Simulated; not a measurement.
# PH₃+ (doublet): inputs that go wrong at scale of all distances = 1.989, part 2 of 3

Gaussian basis; the settings change from run to run.

## Step 4: Try 3

Contents of in.yaml:

```yaml
crystal:
  periodic: [false, false, false]
  atoms:
    - {symbol: P, position_ang: [0.000158, -0.000089, -0.065520]}
    - {symbol: H, position_ang: [2.693210, 0.028852, 0.677603]}
    - {symbol: H, position_ang: [-1.373224, 2.320735, 0.664680]}
    - {symbol: H, position_ang: [-1.324844, -2.346854, 0.671133]}
basis:
  gaussian: {orbitals: def2-mTZVP}
total_charge: 1
magnetization: {spin_polarized: false, initial_magnetization: 1}
hamiltonian: {xc: {name: PBE}}
correlation: {method: bccd, electrons: all}
output: {forces: true}
```

The run is started by

```sh
> dft run in.yaml --threads 1 --pin off --events-out ev --progress --plain --max-ram 2393MiB
```

The log of the run:

```text
Functional definition: PBE
  name "PBE"
  cite "Perdew, Burke & Ernzerhof, Phys. Rev. Lett. 77, 3865 (1996) doi:10.1103/PhysRevLett.77.3865"
  parent pbe
  parameter kappa = 0.804
  parameter beta = 0.06672455060314922
  exchange = pbe_x(kappa = kappa, mu = beta*pi^2/3)
  correlation = pbe_c(beta = beta)
284 factors; integrals over basis functions are off by at most 2.5e-4 eV
mean field evaluation 1: about -9297.2068 eV, gradient 4.9e1 eV
mean field evaluation 2: about -9297.2062 eV, gradient 4.9e1 eV
mean field evaluation 4: about -9297.7611 eV, gradient 4.5e1 eV
mean field evaluation 8: about -9311.9712 eV, gradient 1.3e1 eV
mean field evaluation 16: about -9312.9319 eV, gradient 2.1e-5 eV
mean field evaluation 32: about -9311.8147 eV, gradient 5.3e0 eV
mean field evaluation 64: about -9312.8396 eV, gradient 1.5e0 eV
mean field evaluation 96: about -9312.8845 eV, gradient 1.6e0 eV
mean field evaluation 128: about -9301.8977 eV, gradient 1.2e1 eV
mean field evaluation 160: about -9305.2089 eV, gradient 9.9e0 eV
mean field -9312.93185829 eV, -342.2439332602 hartree, gradient 2.2e-6 eV, S^2 0.750000; 9 other end points of the search recorded, 0 dependent functions left out
unrestricted determinant -9302.23398603 eV, -341.8507937059 hartree, S^2 2.5648
reference -9295.66492418 eV, -341.6093851357 hartree; 9, 8 occupied and 22, 23 virtual orbitals, 284 factors
second order -6.68183574 eV of doubles, -0.68999963 eV of singles
cycle   1  -7.35786895 eV  change   -3.9e-1 eV  update   1.9e-1
cycle   2  -8.18190632 eV  change   -8.2e-1 eV  update   1.1e-1
cycle   3  -8.57506434 eV  change   -3.9e-1 eV  update   7.1e-2
cycle   4  -8.56912937 eV  change    5.9e-3 eV  update   2.8e-2
cycle   5  -8.60891710 eV  change   -4.0e-2 eV  update   1.7e-2
cycle   6  -8.62342431 eV  change   -1.5e-2 eV  update   1.7e-2
cycle   7  -8.61594253 eV  change    7.5e-3 eV  update   1.7e-2
cycle   8  -8.60235299 eV  change    1.4e-2 eV  update   1.5e-2
cycle   9  -8.57436946 eV  change    2.8e-2 eV  update   1.2e-2
cycle  10  -8.54785886 eV  change    2.7e-2 eV  update   1.1e-2
cycle  11  -8.53614711 eV  change    1.2e-2 eV  update   9.7e-3
cycle  12  -8.51065507 eV  change    2.5e-2 eV  update   1.2e-2
cycle  13  -8.53436449 eV  change   -2.4e-2 eV  update   5.5e-3
cycle  14  -8.55585842 eV  change   -2.1e-2 eV  update   6.3e-3
cycle  15  -8.55842289 eV  change   -2.6e-3 eV  update   7.9e-3
cycle  16  -8.54985668 eV  change    8.6e-3 eV  update   7.9e-3
cycle  17  -8.54434264 eV  change    5.5e-3 eV  update   8.6e-3
cycle  18  -8.53881386 eV  change    5.5e-3 eV  update   7.8e-3
cycle  19  -8.54411104 eV  change   -5.3e-3 eV  update   7.8e-3
cycle  20  -8.53708267 eV  change    7.0e-3 eV  update   9.2e-3
cycle  21  -8.53841826 eV  change   -1.3e-3 eV  update   7.5e-3
cycle  22  -8.58203581 eV  change   -4.4e-2 eV  update   6.4e-3
cycle  23  -8.53770117 eV  change    4.4e-2 eV  update   1.0e-2
cycle  24  -8.56811257 eV  change   -3.0e-2 eV  update   7.6e-3
cycle   1  -8.56218707 eV  update   2.2e-2
cycle   2  -8.59231085 eV  change   -3.0e-2 eV  update   1.4e-2
cycle   3  -8.58715012 eV  change    5.2e-3 eV  update   1.1e-2
cycle   4  -8.58749916 eV  change   -3.5e-4 eV  update   1.0e-2
cycle   5  -8.57964931 eV  change    7.8e-3 eV  update   1.0e-2
cycle   6  -8.56629218 eV  change    1.3e-2 eV  update   8.2e-3
cycle   7  -8.58325201 eV  change   -1.7e-2 eV  update   8.8e-3
cycle   8  -8.63061437 eV  change   -4.7e-2 eV  update   1.4e-2
cycle   9  -8.68673929 eV  change   -5.6e-2 eV  update   1.4e-2
cycle  10  -8.61646833 eV  change    7.0e-2 eV  update   2.0e-2
cycle  11  -8.61630049 eV  change    1.7e-4 eV  update   1.4e-2
cycle  12  -8.62019564 eV  change   -3.9e-3 eV  update   1.8e-2
cycle  13  -8.62168326 eV  change   -1.5e-3 eV  update   1.9e-2
cycle  14  -8.69979136 eV  change   -7.8e-2 eV  update   1.5e-2
cycle  15  -8.60850154 eV  change    9.1e-2 eV  update   2.1e-2
cycle  16  -8.64101500 eV  change   -3.3e-2 eV  update   1.5e-2
cycle  17  -8.70658334 eV  change   -6.6e-2 eV  update   2.3e-2
cycle  18  -8.63571280 eV  change    7.1e-2 eV  update   3.5e-2
cycle  19  -8.67304617 eV  change   -3.7e-2 eV  update   2.2e-2
cycle  20  -8.70051404 eV  change   -2.7e-2 eV  update   2.9e-2
cycle  21  -8.73438909 eV  change   -3.4e-2 eV  update   3.4e-2
cycle  22  -8.67277496 eV  change    6.2e-2 eV  update   3.9e-2
cycle  23  -8.83369318 eV  change   -1.6e-1 eV  update   2.9e-2
cycle  24  -8.39729203 eV  change    4.4e-1 eV  update   5.7e-2
cycle  25  -8.53579064 eV  change   -1.4e-1 eV  update   2.9e-2
cycle  26  -8.48413846 eV  change    5.2e-2 eV  update   2.1e-2
cycle  27  -8.47035956 eV  change    1.4e-2 eV  update   6.9e-3
cycle  28  -8.46179353 eV  change    8.6e-3 eV  update   5.2e-3
cycle  29  -8.46505192 eV  change   -3.3e-3 eV  update   4.1e-3
cycle  30  -8.46926917 eV  change   -4.2e-3 eV  update   3.6e-3
cycle  31  -8.47060601 eV  change   -1.3e-3 eV  update   3.5e-3
cycle  32  -8.47074873 eV  change   -1.4e-4 eV  update   3.5e-3
cycle  33  -8.47082373 eV  change   -7.5e-5 eV  update   3.4e-3
cycle  34  -8.47214299 eV  change   -1.3e-3 eV  update   3.2e-3
cycle  35  -8.47461737 eV  change   -2.5e-3 eV  update   3.1e-3
cycle  36  -8.47774137 eV  change   -3.1e-3 eV  update   2.9e-3
cycle  37  -8.48272250 eV  change   -5.0e-3 eV  update   2.8e-3
cycle  38  -8.50410992 eV  change   -2.1e-2 eV  update   2.6e-3
cycle  39  -8.50823544 eV  change   -4.1e-3 eV  update   2.8e-3
cycle  40  -8.50422220 eV  change    4.0e-3 eV  update   3.0e-3
cycle  41  -8.50962175 eV  change   -5.4e-3 eV  update   2.8e-3
cycle  42  -8.51226848 eV  change   -2.6e-3 eV  update   3.2e-3
cycle  43  -8.51319532 eV  change   -9.3e-4 eV  update   3.3e-3
cycle  44  -8.50731320 eV  change    5.9e-3 eV  update   3.4e-3
cycle  45  -8.50676888 eV  change    5.4e-4 eV  update   3.1e-3
cycle  46  -8.48918707 eV  change    1.8e-2 eV  update   3.0e-3
cycle  47  -8.48494330 eV  change    4.2e-3 eV  update   2.3e-3
cycle  48  -8.48304541 eV  change    1.9e-3 eV  update   2.2e-3
cycle  49  -8.48625121 eV  change   -3.2e-3 eV  update   2.2e-3
cycle  50  -8.48294318 eV  change    3.3e-3 eV  update   2.2e-3
cycle  51  -8.48241079 eV  change    5.3e-4 eV  update   2.2e-3
cycle  52  -8.50438435 eV  change   -2.2e-2 eV  update   2.1e-3
cycle  53  -8.50228827 eV  change    2.1e-3 eV  update   2.6e-3
cycle  54  -8.51243676 eV  change   -1.0e-2 eV  update   3.1e-3
cycle  55  -8.63696844 eV  change   -1.2e-1 eV  update   5.2e-3
cycle  56  -8.55893843 eV  change    7.8e-2 eV  update   1.3e-2
cycle  57  -8.48186132 eV  change    7.7e-2 eV  update   6.2e-3
cycle  58  -8.49898374 eV  change   -1.7e-2 eV  update   2.2e-3
cycle  59  -8.49507855 eV  change    3.9e-3 eV  update   3.5e-3
cycle  60  -8.52015658 eV  change   -2.5e-2 eV  update   2.7e-3
cycle  61  -8.49547276 eV  change    2.5e-2 eV  update   3.6e-3
cycle  62  -8.54815077 eV  change   -5.3e-2 eV  update   2.4e-3
cycle  63  -8.51609687 eV  change    3.2e-2 eV  update   5.5e-3
cycle  64  -8.52254004 eV  change   -6.4e-3 eV  update   3.3e-3
cycle  65  -8.62561789 eV  change   -1.0e-1 eV  update   3.8e-3
cycle  66  -8.51417499 eV  change    1.1e-1 eV  update   1.2e-2
cycle  67  -8.51711715 eV  change   -2.9e-3 eV  update   4.5e-3
cycle  68  -8.53584651 eV  change   -1.9e-2 eV  update   5.7e-3
cycle  69  -8.54542648 eV  change   -9.6e-3 eV  update   6.8e-3
cycle  70  -8.53603476 eV  change    9.4e-3 eV  update   8.2e-3
cycle  71  -8.58230244 eV  change   -4.6e-2 eV  update   5.9e-3
cycle  72  -8.70073870 eV  change   -1.2e-1 eV  update   9.0e-3
cycle  73  -8.65713166 eV  change    4.4e-2 eV  update   1.9e-2
cycle  74  -8.60333693 eV  change    5.4e-2 eV  update   1.5e-2
cycle  75  -8.60279757 eV  change    5.4e-4 eV  update   1.0e-2
cycle  76  -8.61906326 eV  change   -1.6e-2 eV  update   1.1e-2
cycle  77  -8.59037715 eV  change    2.9e-2 eV  update   1.2e-2
cycle  78  -8.58519066 eV  change    5.2e-3 eV  update   9.8e-3
cycle  79  -8.62909599 eV  change   -4.4e-2 eV  update   9.5e-3
cycle  80  -8.62750721 eV  change    1.6e-3 eV  update   2.1e-2
cycle  81  -8.64851677 eV  change   -2.1e-2 eV  update   1.3e-2
cycle  82  -8.66398346 eV  change   -1.5e-2 eV  update   1.4e-2
cycle  83  -8.61756629 eV  change    4.6e-2 eV  update   1.6e-2
cycle  84  -8.66339077 eV  change   -4.6e-2 eV  update   1.2e-2
cycle  85  -8.66535813 eV  change   -2.0e-3 eV  update   1.6e-2
cycle  86  -8.66908932 eV  change   -3.7e-3 eV  update   1.6e-2
cycle  87  -8.66074700 eV  change    8.3e-3 eV  update   1.6e-2
cycle  88  -8.68671939 eV  change   -2.6e-2 eV  update   1.6e-2
cycle  89  -8.66206818 eV  change    2.5e-2 eV  update   1.9e-2
cycle  90  -8.61260107 eV  change    4.9e-2 eV  update   2.4e-2
cycle  91  -8.62300203 eV  change   -1.0e-2 eV  update   1.5e-2
cycle  92  -8.68683485 eV  change   -6.4e-2 eV  update   1.2e-2
cycle  93  -8.69034773 eV  change   -3.5e-3 eV  update   1.7e-2
cycle  94  -8.68749481 eV  change    2.9e-3 eV  update   1.7e-2
cycle  95  -8.70555521 eV  change   -1.8e-2 eV  update   1.7e-2
cycle  96  -8.69855336 eV  change    7.0e-3 eV  update   1.9e-2
cycle  97  -8.69828730 eV  change    2.7e-4 eV  update   1.8e-2
cycle  98  -8.69431261 eV  change    4.0e-3 eV  update   1.8e-2
cycle  99  -8.65663350 eV  change    3.8e-2 eV  update   1.8e-2
cycle 100  -8.67012790 eV  change   -1.3e-2 eV  update   2.1e-2
cycle 101  -8.82326388 eV  change   -1.5e-1 eV  update   2.4e-2
cycle 102  -8.92333516 eV  change   -1.0e-1 eV  update   2.9e-2
cycle 103  -8.94786311 eV  change   -2.5e-2 eV  update   3.8e-2
cycle 104  -9.01686648 eV  change   -6.9e-2 eV  update   4.0e-2
cycle 105  -8.90534743 eV  change    1.1e-1 eV  update   4.6e-2
cycle 106  -8.95382018 eV  change   -4.8e-2 eV  update   3.7e-2
cycle 107  -9.06014956 eV  change   -1.1e-1 eV  update   4.0e-2
cycle 108  -9.30317304 eV  change   -2.4e-1 eV  update   4.9e-2
cycle 109  -8.76936532 eV  change    5.3e-1 eV  update   7.2e-2
cycle 110  -8.85485501 eV  change   -8.5e-2 eV  update   3.9e-2
cycle 111  -8.83589378 eV  change    1.9e-2 eV  update   3.1e-2
cycle 112  -8.83637553 eV  change   -4.8e-4 eV  update   2.8e-2
cycle 113  -8.82963233 eV  change    6.7e-3 eV  update   2.9e-2
cycle 114  -8.80885063 eV  change    2.1e-2 eV  update   2.6e-2
cycle 115  -8.78033323 eV  change    2.9e-2 eV  update   2.9e-2
cycle 116  -8.54752460 eV  change    2.3e-1 eV  update   2.7e-2
cycle 117  -8.58365352 eV  change   -3.6e-2 eV  update   1.0e-2
cycle 118  -8.60309592 eV  change   -1.9e-2 eV  update   1.2e-2
cycle 119  -8.61078890 eV  change   -7.7e-3 eV  update   1.5e-2
cycle 120  -8.57808080 eV  change    3.3e-2 eV  update   1.6e-2
cycle 121  -8.57385653 eV  change    4.2e-3 eV  update   1.2e-2
cycle 122  -8.58647791 eV  change   -1.3e-2 eV  update   9.5e-3
cycle 123  -8.54584454 eV  change    4.1e-2 eV  update   1.2e-2
cycle 124  -8.53574377 eV  change    1.0e-2 eV  update   8.1e-3
cycle 125  -8.52951084 eV  change    6.2e-3 eV  update   5.2e-3
cycle 126  -8.52906220 eV  change    4.5e-4 eV  update   4.6e-3
cycle 127  -8.52486133 eV  change    4.2e-3 eV  update   4.6e-3
cycle 128  -8.51664897 eV  change    8.2e-3 eV  update   4.3e-3
cycle 129  -8.51390895 eV  change    2.7e-3 eV  update   4.8e-3
cycle 130  -8.69365762 eV  change   -1.8e-1 eV  update   5.9e-3
cycle 131  -8.98453594 eV  change   -2.9e-1 eV  update   1.8e-2
cycle 132  -8.79550233 eV  change    1.9e-1 eV  update   4.4e-2
cycle 133  -9.16771138 eV  change   -3.7e-1 eV  update   2.6e-2
cycle 134  -8.69687194 eV  change    4.7e-1 eV  update   6.2e-2
cycle 135  -8.76424476 eV  change   -6.7e-2 eV  update   3.2e-2
cycle 136  -8.74026352 eV  change    2.4e-2 eV  update   2.4e-2
cycle 137  -8.73716653 eV  change    3.1e-3 eV  update   2.1e-2
cycle 138  -8.71172519 eV  change    2.5e-2 eV  update   2.2e-2
cycle 139  -8.69805302 eV  change    1.4e-2 eV  update   1.7e-2
cycle 140  -8.68298470 eV  change    1.5e-2 eV  update   1.9e-2
cycle 141  -8.74001035 eV  change   -5.7e-2 eV  update   2.0e-2
cycle 142  -8.57357644 eV  change    1.7e-1 eV  update   2.4e-2
cycle 143  -8.63405023 eV  change   -6.0e-2 eV  update   1.2e-2
cycle 144  -8.60353032 eV  change    3.1e-2 eV  update   1.6e-2
cycle 145  -8.59432609 eV  change    9.2e-3 eV  update   1.5e-2
cycle 146  -8.77603979 eV  change   -1.8e-1 eV  update   1.3e-2
cycle 147  -8.62638547 eV  change    1.5e-1 eV  update   2.7e-2
cycle 148  -8.85326882 eV  change   -2.3e-1 eV  update   1.9e-2
cycle 149  -8.42162486 eV  change    4.3e-1 eV  update   5.8e-2
cycle 150  -8.50516898 eV  change   -8.4e-2 eV  update   2.9e-2
cycle 151  -8.48197135 eV  change    2.3e-2 eV  update   1.3e-2
cycle 152  -8.46430055 eV  change    1.8e-2 eV  update   9.9e-3
cycle 153  -8.46429545 eV  change    5.1e-6 eV  update   8.9e-3
cycle 154  -8.45799330 eV  change    6.3e-3 eV  update   8.9e-3
cycle 155  -8.45634200 eV  change    1.7e-3 eV  update   7.7e-3
cycle 156  -8.46050511 eV  change   -4.2e-3 eV  update   6.0e-3
cycle 157  -8.46588256 eV  change   -5.4e-3 eV  update   4.5e-3
cycle 158  -8.47016293 eV  change   -4.3e-3 eV  update   3.8e-3
cycle 159  -8.46896021 eV  change    1.2e-3 eV  update   3.3e-3
cycle 160  -8.47156043 eV  change   -2.6e-3 eV  update   3.1e-3
cycle 161  -8.47145957 eV  change    1.0e-4 eV  update   3.1e-3
cycle 162  -8.46911470 eV  change    2.3e-3 eV  update   3.1e-3
cycle 163  -8.46832914 eV  change    7.9e-4 eV  update   3.0e-3
cycle 164  -8.47294533 eV  change   -4.6e-3 eV  update   2.9e-3
cycle 165  -8.47305332 eV  change   -1.1e-4 eV  update   2.8e-3
cycle 166  -8.47394876 eV  change   -9.0e-4 eV  update   2.9e-3
cycle 167  -8.47451901 eV  change   -5.7e-4 eV  update   2.7e-3
cycle 168  -8.47435405 eV  change    1.6e-4 eV  update   2.7e-3
cycle 169  -8.47648423 eV  change   -2.1e-3 eV  update   2.6e-3
cycle 170  -8.47882532 eV  change   -2.3e-3 eV  update   2.5e-3
cycle 171  -8.47749569 eV  change    1.3e-3 eV  update   2.3e-3
cycle 172  -8.48120938 eV  change   -3.7e-3 eV  update   2.3e-3
cycle 173  -8.50250186 eV  change   -2.1e-2 eV  update   2.2e-3
cycle 174  -8.49803262 eV  change    4.5e-3 eV  update   2.8e-3
cycle 175  -8.50160496 eV  change   -3.6e-3 eV  update   2.7e-3
cycle 176  -8.50129661 eV  change    3.1e-4 eV  update   3.6e-3
cycle 177  -8.54352519 eV  change   -4.2e-2 eV  update   3.2e-3
cycle 178  -8.54107499 eV  change    2.5e-3 eV  update   6.3e-3
cycle 179  -8.52830946 eV  change    1.3e-2 eV  update   6.0e-3
cycle 180  -8.53923158 eV  change   -1.1e-2 eV  update   5.0e-3
cycle 181  -8.51362108 eV  change    2.6e-2 eV  update   5.9e-3
cycle 182  -8.54667629 eV  change   -3.3e-2 eV  update   3.5e-3
cycle 183  -8.55604605 eV  change   -9.4e-3 eV  update   5.9e-3
cycle 184  -8.55111238 eV  change    4.9e-3 eV  update   7.1e-3
cycle 185  -8.52258202 eV  change    2.9e-2 eV  update   6.7e-3
cycle 186  -8.55126707 eV  change   -2.9e-2 eV  update   6.5e-3
cycle 187  -8.55299382 eV  change   -1.7e-3 eV  update   6.6e-3
cycle 188  -8.61432539 eV  change   -6.1e-2 eV  update   6.7e-3
cycle 189  -8.61167437 eV  change    2.7e-3 eV  update   1.2e-2
cycle 190  -8.57442377 eV  change    3.7e-2 eV  update   1.2e-2
cycle 191  -8.58033486 eV  change   -5.9e-3 eV  update   1.0e-2
cycle 192  -8.57446107 eV  change    5.9e-3 eV  update   1.2e-2
cycle 193  -8.57441711 eV  change    4.4e-5 eV  update   1.0e-2
cycle 194  -8.58325588 eV  change   -8.8e-3 eV  update   9.5e-3
cycle 195  -8.57026980 eV  change    1.3e-2 eV  update   9.9e-3
cycle 196  -8.57625434 eV  change   -6.0e-3 eV  update   1.1e-2
cycle 197  -8.60228892 eV  change   -2.6e-2 eV  update   8.9e-3
cycle 198  -8.58056081 eV  change    2.2e-2 eV  update   1.1e-2
cycle 199  -8.57639781 eV  change    4.2e-3 eV  update   9.5e-3
cycle 200  -8.57597566 eV  change    4.2e-4 eV  update   1.0e-2
cycle 201  -8.57489345 eV  change    1.1e-3 eV  update   9.9e-3
cycle 202  -8.57515520 eV  change   -2.6e-4 eV  update   1.0e-2
cycle 203  -8.57775844 eV  change   -2.6e-3 eV  update   1.0e-2
cycle 204  -8.57530803 eV  change    2.5e-3 eV  update   1.0e-2
cycle 205  -8.58373951 eV  change   -8.4e-3 eV  update   1.1e-2
cycle 206  -8.70611907 eV  change   -1.2e-1 eV  update   1.3e-2
cycle 207  -8.60252801 eV  change    1.0e-1 eV  update   1.9e-2
cycle 208  -8.81272437 eV  change   -2.1e-1 eV  update   1.2e-2
cycle 209  -8.69308243 eV  change    1.2e-1 eV  update   3.0e-2
cycle 210  -8.65644597 eV  change    3.7e-2 eV  update   1.9e-2
cycle 211  -8.62079547 eV  change    3.6e-2 eV  update   1.6e-2
cycle 212  -8.58747991 eV  change    3.3e-2 eV  update   1.3e-2
cycle 213  -8.60963373 eV  change   -2.2e-2 eV  update   1.1e-2
cycle 214  -8.62628337 eV  change   -1.7e-2 eV  update   1.7e-2
cycle 215  -8.62956508 eV  change   -3.3e-3 eV  update   1.3e-2
cycle 216  -8.76618518 eV  change   -1.4e-1 eV  update   1.3e-2
cycle 217  -8.79771174 eV  change   -3.2e-2 eV  update   2.5e-2
cycle 218  -8.71169930 eV  change    8.6e-2 eV  update   2.8e-2
cycle 219  -8.66914602 eV  change    4.3e-2 eV  update   2.1e-2
cycle 220  -8.63335145 eV  change    3.6e-2 eV  update   1.6e-2
cycle 221  -8.61832559 eV  change    1.5e-2 eV  update   1.4e-2
cycle 222  -8.61700738 eV  change    1.3e-3 eV  update   1.4e-2
cycle 223  -8.65339943 eV  change   -3.6e-2 eV  update   1.5e-2
cycle 224  -8.60353322 eV  change    5.0e-2 eV  update   2.3e-2
cycle 225  -8.59539958 eV  change    8.1e-3 eV  update   1.4e-2
cycle 226  -8.59721581 eV  change   -1.8e-3 eV  update   1.2e-2
cycle 227  -8.58336402 eV  change    1.4e-2 eV  update   1.3e-2
cycle 228  -8.63995701 eV  change   -5.7e-2 eV  update   1.2e-2
cycle 229  -8.62443461 eV  change    1.6e-2 eV  update   2.2e-2
cycle 230  -8.55216026 eV  change    7.2e-2 eV  update   2.0e-2
cycle 231  -8.59284258 eV  change   -4.1e-2 eV  update   6.7e-3
cycle 232  -8.79609375 eV  change   -2.0e-1 eV  update   9.5e-3
cycle 233  -8.70486052 eV  change    9.1e-2 eV  update   2.7e-2
cycle 234  -8.69346019 eV  change    1.1e-2 eV  update   1.9e-2
cycle 235  -8.70883846 eV  change   -1.5e-2 eV  update   1.8e-2
cycle 236  -8.67672229 eV  change    3.2e-2 eV  update   2.0e-2
cycle 237  -8.75892033 eV  change   -8.2e-2 eV  update   1.7e-2
cycle 238  -8.77379336 eV  change   -1.5e-2 eV  update   2.4e-2
cycle 239  -8.59892110 eV  change    1.7e-1 eV  update   2.6e-2
cycle 240  -8.66898115 eV  change   -7.0e-2 eV  update   1.6e-2
cycle 241  -8.73089574 eV  change   -6.2e-2 eV  update   1.8e-2
cycle 242  -8.78108531 eV  change   -5.0e-2 eV  update   2.3e-2
cycle 243  -8.71238729 eV  change    6.9e-2 eV  update   2.9e-2
cycle 244  -8.70972929 eV  change    2.7e-3 eV  update   2.4e-2
cycle 245  -8.71424318 eV  change   -4.5e-3 eV  update   2.5e-2
cycle 246  -8.80846970 eV  change   -9.4e-2 eV  update   2.5e-2
cycle 247  -8.75890672 eV  change    5.0e-2 eV  update   3.0e-2
cycle 248  -8.77876676 eV  change   -2.0e-2 eV  update   2.6e-2
cycle 249  -8.65154873 eV  change    1.3e-1 eV  update   2.8e-2
cycle 250  -8.72404153 eV  change   -7.2e-2 eV  update   2.0e-2
cycle 251  -8.75032758 eV  change   -2.6e-2 eV  update   3.0e-2
cycle 252  -8.66027682 eV  change    9.0e-2 eV  update   3.6e-2
cycle 253  -8.63436867 eV  change    2.6e-2 eV  update   2.3e-2
cycle 254  -8.53865135 eV  change    9.6e-2 eV  update   2.1e-2
cycle 255  -8.55454811 eV  change   -1.6e-2 eV  update   6.1e-3
cycle 256  -8.58733535 eV  change   -3.3e-2 eV  update   6.8e-3
cycle 257  -8.56897828 eV  change    1.8e-2 eV  update   9.0e-3
cycle 258  -8.57947411 eV  change   -1.0e-2 eV  update   7.7e-3
cycle 259  -8.58330389 eV  change   -3.8e-3 eV  update   1.3e-2
cycle 260  -8.58578662 eV  change   -2.5e-3 eV  update   1.3e-2
cycle 261  -8.58716131 eV  change   -1.4e-3 eV  update   1.4e-2
cycle 262  -8.59813539 eV  change   -1.1e-2 eV  update   1.4e-2
cycle 263  -8.58207419 eV  change    1.6e-2 eV  update   1.6e-2
cycle 264  -8.59164022 eV  change   -9.6e-3 eV  update   1.3e-2
cycle 265  -8.55592127 eV  change    3.6e-2 eV  update   1.5e-2
cycle 266  -8.63743919 eV  change   -8.2e-2 eV  update   8.0e-3
cycle 267  -8.56237988 eV  change    7.5e-2 eV  update   1.3e-2
cycle 268  -8.65772535 eV  change   -9.5e-2 eV  update   7.7e-3
cycle 269  -8.59264577 eV  change    6.5e-2 eV  update   1.5e-2
cycle 270  -8.61240812 eV  change   -2.0e-2 eV  update   1.0e-2
cycle 271  -8.60106220 eV  change    1.1e-2 eV  update   1.2e-2
cycle 272  -8.58573547 eV  change    1.5e-2 eV  update   1.2e-2
cycle 273  -8.58452853 eV  change    1.2e-3 eV  update   1.1e-2
cycle 274  -8.66264590 eV  change   -7.8e-2 eV  update   1.1e-2
cycle 275  -8.59406935 eV  change    6.9e-2 eV  update   2.5e-2
cycle 276  -8.59874045 eV  change   -4.7e-3 eV  update   1.4e-2
cycle 277  -8.59600509 eV  change    2.7e-3 eV  update   1.5e-2
cycle 278  -8.55895382 eV  change    3.7e-2 eV  update   1.4e-2
cycle 279  -8.55664313 eV  change    2.3e-3 eV  update   7.9e-3
cycle 280  -8.59871352 eV  change   -4.2e-2 eV  update   7.7e-3
cycle 281  -8.66128169 eV  change   -6.3e-2 eV  update   9.6e-3
cycle 282  -8.57441334 eV  change    8.7e-2 eV  update   1.5e-2
cycle 283  -8.56820803 eV  change    6.2e-3 eV  update   9.6e-3
cycle 284  -8.57180596 eV  change   -3.6e-3 eV  update   9.1e-3
cycle 285  -8.57586622 eV  change   -4.1e-3 eV  update   9.6e-3
cycle 286  -8.57447291 eV  change    1.4e-3 eV  update   1.0e-2
cycle 287  -8.60074654 eV  change   -2.6e-2 eV  update   1.0e-2
cycle 288  -8.59925169 eV  change    1.5e-3 eV  update   1.5e-2
cycle 289  -8.60263335 eV  change   -3.4e-3 eV  update   1.5e-2
cycle 290  -8.58963576 eV  change    1.3e-2 eV  update   1.5e-2
cycle 291  -8.70083501 eV  change   -1.1e-1 eV  update   1.3e-2
cycle 292  -8.66291754 eV  change    3.8e-2 eV  update   1.9e-2
cycle 293  -8.61075660 eV  change    5.2e-2 eV  update   1.5e-2
cycle 294  -9.32196292 eV  change   -7.1e-1 eV  update   1.1e-2
cycle 295  -8.78004776 eV  change    5.4e-1 eV  update   7.3e-2
cycle 296  -8.86721288 eV  change   -8.7e-2 eV  update   4.0e-2
cycle 297  -8.84840722 eV  change    1.9e-2 eV  update   3.1e-2
cycle 298  -8.84895261 eV  change   -5.5e-4 eV  update   2.9e-2
cycle 299  -8.84061796 eV  change    8.3e-3 eV  update   2.9e-2
Error: not converged in 300 cycles: update norm 2.635e-2, energy change 1.121e-2 eV, smallest ratio of the change in the update to the step in singles and doubles: 5.9e-2
```

It took 19 s on 1 thread of Arm Neoverse V1, shared host.

What is wrong: The run did not converge. It says: «not converged in 300 cycles: update norm 2.635e-2, energy change 1.121e-2 eV, smallest ratio of the change in the update to the step in singles and doubles: 5.9e-2». 

(Continued in part 3 of 3.)
